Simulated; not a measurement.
With DFT-PBEsol with PAW potentials, Li in the bcc (W type) structure (Im-3m) relaxes to a = 3.433 Å.

Electronic character: metallic (no gap).

The bulk modulus is 13.7 GPa. The highest mode at Γ lies at 333 cm⁻¹.

Measured, for comparison: a (Å) 3.449 [static lattice; 0 K; as given in Gábor I. Csonka, John P. Perdew, Adrienn Ruzsinszky et al., Physical Review B (2009), arXiv:0903.4037] against 3.433; B₀ (GPa) 13.8 [static lattice; 0 K; as given in H. Levämäki, M. P. J. Punkkinen, K. Kokko et al., Physical Review B (2014), arXiv:1402.3671] against 13.7. The calculation is for a static lattice.

The PBEsol relaxation kept the symmetry of its start; of distortions, only those at the zone centre were tested. As this level gives no gap, phonon frequencies hold no LO–TO term and depend on the k-mesh and smearing (Fermi–Dirac, 0.1 eV here). Point labels and valley counts follow the cell and symmetry of the run, lower than the named group.

Potentials: the later of the program's two PAW sets.
